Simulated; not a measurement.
# SiO2 (triplet): inputs that go wrong at a displaced geometry (v1)

2 inputs are run for SiO2 (triplet) as typed; the log has to tell whether the result can be used and what must change.

The runs use an electronic-structure code, Gaussian basis; the settings change from run to run.

35 further runs of the same task are left out: 12 for a known fault of the program, 7 that didn't finish, 16 set aside as unsound or not needed. Runs told in other sessions of the task aren't counted.

## Step 1: The system

The geometry is a PBE0/def2-TZVP stationary point (not a proven minimum) with its atoms shifted at random (size 0.040 Å).

3 atoms, charge 0, spin multiplicity 3.

Atoms are counted from 1 here; the program's logs count them from 0.

Bond lengths: O1–O2 1.341 Å, O2–Si3 1.727 Å. Angles: O1–O2–Si3 116.7°.

Coordinates:

```xyz
3
charge 0, multiplicity 3
O    -0.0218   -0.3618    1.4839
O    -0.0226    0.5326    0.4853
Si    0.0253   -0.0973   -1.1218
```

## Step 2: Try 1

Contents of in.yaml:

```yaml
crystal:
  periodic: [false, false, false]
  atoms:
    - {symbol: O, position_ang: [-0.021809, -0.361750, 1.483947]}
    - {symbol: O, position_ang: [-0.022642, 0.532613, 0.485337]}
    - {symbol: Si, position_ang: [0.025322, -0.097335, -1.121838]}
basis:
  gaussian: {orbitals: 6-31G}
magnetization: {spin_polarized: false, initial_magnetization: 2}
correlation: {method: ccsd_t, frozen_orbitals: {O: 0}}
```

The run is started by

```sh
dft run in.yaml --threads 1 --pin off --events-out ev --progress --plain --max-ram 2393MiB
```

Log:

```text
Functional definition: HF
  name "HF"
  cite "Fock, Z. Phys. 61, 126 (1930) doi:10.1007/BF01340294"
  parent pbe
  exchange = exact_x
  correlation = 0
Error: "frozen_orbitals" has no count for Si
```

It took 0.03 s on 1 thread of Arm Neoverse V1, shared host.

Diagnosis: The run was refused. The frozen-orbital counts are incomplete or too large. Fix: leave frozen_orbitals out, or give each element a count that its core has.

## Step 3: Try 2

Contents of in.yaml:

```yaml
crystal:
  periodic: [false, false, false]
  atoms:
    - {symbol: O, position_ang: [-0.022642, 0.532613, 0.535337]}
    - {symbol: O, position_ang: [-0.022642, 0.532613, 0.485337]}
    - {symbol: Si, position_ang: [0.025322, -0.097335, -1.121838]}
basis:
  gaussian: {orbitals: STO-3G}
magnetization: {spin_polarized: true, initial_magnetization: 2}
correlation: {method: ccsd_t, electrons: valence}
scf: {lower_state_search: off}
output: {forces: true}
```

Same command.

Log:

```text
Functional definition: HF
  name "HF"
  cite "Fock, Z. Phys. 61, 126 (1930) doi:10.1007/BF01340294"
  parent pbe
  exchange = exact_x
  correlation = 0
these checks for a lower state are left out or cut short: starts, cluster_reference, orbital_swaps, neighbouring_geometries, increment
226 factors; integrals over basis functions are off by at most 1.4e-5 eV
mean field evaluation 1: about 2975.2003 eV, gradient 1.5e2 eV
mean field evaluation 2: about 2974.9403 eV, gradient 1.5e2 eV
mean field evaluation 4: about 2956.7753 eV, gradient 5.8e1 eV
mean field evaluation 8: about 2912.6942 eV, gradient 9.6e-1 eV
a density is far from that of the atoms, so the factors are made again for it
258 factors; integrals over basis functions are off by at most 5.7e-6 eV
mean field evaluation 16: about 2912.6687 eV, gradient 4.9e-1 eV
mean field 2912.66803244 eV, 107.0385759150 hartree, gradient 1.7e-6 eV, S^2 2.000795; 1 other end points of the search recorded, 0 dependent functions left out
7 core orbitals not correlated, not the lowest: weight in the atoms' cores, before any rotation towards them, 0.651 or more for the frozen orbitals, at most 0.378 for the correlated occupied ones
reference 2912.66803244 eV, 107.0385759150 hartree; 9, 7 occupied and 3, 5 virtual orbitals, 258 factors
second order -1.12244774 eV of doubles, -0.00000000 eV of singles
cycle   1  -1.26403612 eV  change   -1.4e-1 eV  update   7.0e-2
cycle   2  -1.41201906 eV  change   -1.5e-1 eV  update   3.4e-2
cycle   3  -1.50792845 eV  change   -9.6e-2 eV  update   2.4e-2
cycle   4  -1.51340603 eV  change   -5.5e-3 eV  update   9.4e-3
cycle   5  -1.52588051 eV  change   -1.2e-2 eV  update   6.2e-3
cycle   6  -1.52983247 eV  change   -4.0e-3 eV  update   4.8e-3
cycle   7  -1.53387718 eV  change   -4.0e-3 eV  update   3.9e-3
cycle   8  -1.54326185 eV  change   -9.4e-3 eV  update   2.7e-3
cycle   9  -1.54255399 eV  change    7.1e-4 eV  update   9.8e-4
cycle  10  -1.54285453 eV  change   -3.0e-4 eV  update   4.3e-4
cycle  11  -1.54291937 eV  change   -6.5e-5 eV  update   2.3e-4
cycle  12  -1.54292174 eV  change   -2.4e-6 eV  update   7.6e-5
cycle  13  -1.54288530 eV  change    3.6e-5 eV  update   2.9e-5
cycle  14  -1.54290137 eV  change   -1.6e-5 eV  update   1.3e-5
cycle  15  -1.54289975 eV  change    1.6e-6 eV  update   5.0e-6
cycle  16  -1.54289579 eV  change    4.0e-6 eV  update   2.3e-6
cycle  17  -1.54289541 eV  change    3.8e-7 eV  update   9.4e-7
cycle  18  -1.54289590 eV  change   -4.8e-7 eV  update   5.7e-7
cycle  19  -1.54289640 eV  change   -5.1e-7 eV  update   2.9e-7
cycle  20  -1.54289651 eV  change   -1.1e-7 eV  update   1.9e-7
cycle  21  -1.54289662 eV  change   -1.1e-7 eV  update   1.7e-7
cycle  22  -1.54289669 eV  change   -6.5e-8 eV  update   1.4e-7
perturbative correction -0.07459092 eV, -0.0027411657 hartree
the calculation of the forces begins
mean field evaluation 32: about 2912.6680 eV, gradient 1.7e-6 eV
Total energy: 2911.05054484 eV, 106.9791343418 hartree
Atom 0 at    -0.022642     0.532613     0.535337 Å, force     6.981170   -91.689060 358164.474359 eV/Å
Atom 1 at    -0.022642     0.532613     0.485337 Å, force    -7.044035    92.514714 -358169.645423 eV/Å
Atom 2 at     0.025322    -0.097335    -1.121838 Å, force     0.062865    -0.825655     5.171064 eV/Å
Dipole moment:    -0.071896     0.944260     2.002534 e Å
Checks for a lower state left out: starts, cluster_reference, orbital_swaps, neighbouring_geometries, increment
```

It took 0.64 s on 1 thread of Arm Neoverse V1, shared host.

**Diagnosis.** The run converged, which proves nothing about the input. One atom lies on top of another. The shortest distance is 0.05 Å, against 1.34 Å in the geometry of step 1. Its energy belongs to another geometry. Fix: restore its position.

## Step 4: How the runs ended

| try | level | ended | cause | time |
| --- | --- | --- | --- | --- |
| 1 | CCSD(T) on ROHF/6-31G | refused | the frozen-orbital counts are incomplete or too large | 0.03 s |
| 2 | CCSD(T) on UHF/STO-3G | converged | one atom lies on top of another | 0.64 s |

1 refused, 1 converged. The input that converges on a wrong geometry or spin is the dangerous one: no error points at it, so geometry and ⟨S²⟩ have to be checked.
